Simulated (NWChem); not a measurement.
# r2SCAN/def2-TZVP run of SiS (SMILES [Si-]#[S+])

Wanted: energy and one-electron properties of SiS. 

The calculation is run with NWChem 7.3.0.

3 further runs of the same task are left out: 3 set aside as unsound or not needed.

**The experiment to reproduce.**

From NIST CCCBDB, for the gas: dipole moment 1.73 D.

The runs below are set against these values where they give the same quantity.

### 1 The molecule

SiS has 2 atoms, charge 0, and is taken as a singlet. SMILES: `[Si-]#[S+]`. Geometry: the measured bond length.

Bond lengths: Si1–S2 1.929 Å.

### 2 The charge distribution at r2SCAN/def2-TZVP

ssi.nw reads:

```
start ssi
title "SSi properties"
memory 2200 mb
geometry noautosym nocenter noautoz
  Si     0.000000     0.000000     0.000000
  S      0.000000     0.000000     1.929321
end
basis spherical bse
  * library def2-TZVP
end
dft
  xc r2scan
  grid lebedev 35 6
  convergence energy 1e-08
  iterations 100
  mulliken
  noprint "final vectors analysis"
end
property
  dipole
  quadrupole
  mulliken
end
task dft property
```

Launch:

```bash
$ nwchem ssi.nw > ssi.out
```

Output:

```text
[...]
          Wavefunction type:  closed shell.
          No. of atoms     :     2
          No. of electrons :    30
[...]
          Charge           :     0
          Spin multiplicity:     1
[...]
          AO basis - number of functions:    74
[...]
              XC Information
              --------------
                      r^2SCAN Method XC Functional
               r^2SCAN metaGGA Exchange Functional  1.000
                     r^2SCAN Correlation Potential  1.000
[...]
 d= 0,ls=0.0,diis     1   -687.6008310021 -7.49D+02  2.01D-02  7.44D-01     0.7
[...]
 d= 0,ls=0.0,diis    11   -687.6570931524 -6.76D-11  6.37D-08  3.07D-11     5.1
         Total DFT energy =     -687.657093152408
      One electron energy =    -1073.655259728766
           Coulomb energy =      371.064511343835
    Exchange-Corr. energy =      -46.505422959200
 Nuclear repulsion energy =       61.439078191723
[...]
      Total Density - Mulliken Population Analysis
     ---------------------------------------------
    Atom       Charge   Shell Charges
 -----------   ------   -------------------------------------------------------
    1 Si  14    13.74   2.00  0.58  1.39  1.11  0.77  4.11  1.70  0.48  1.05  0.37  0.06  0.10  0.02
    2 S   16    16.26   2.01  0.48  1.48  1.10  0.78  4.19  1.67  0.91  2.36  1.22  0.02  0.04  0.00
[...]
   Dipole moment        1.5566934138 Debye(s)
             DMX       -0.0000000000 DMXEFC        0.0000000000
             DMY        0.0000000000 DMYEFC        0.0000000000
             DMZ       -1.5566934138 DMZEFC        0.0000000000
   -EFC- dipole         0.0000000000 DEBYE(S)
   Total dipole         1.5566934138 DEBYE(S)
[...]
```

Run time: 6 s. Hardware: 1 thread of Intel Xeon 6975P-C (Granite Rapids), shared host; peak memory 0.1 GiB.

Atomic charges (e):

```csv
atom,Mulliken,Löwdin
Si1,+0.259,-0.140
S2,-0.259,+0.140
```

### 3 Summary of results

Level: r2SCAN/def2-TZVP.

| quantity | value |
| --- | --- |
| total energy | -687.65709 Eh |
| dipole moment | 1.56 D |

The measured dipole moment is 1.73 D (NIST CCCBDB); the computed value is 0.17 D (10 %) too low.
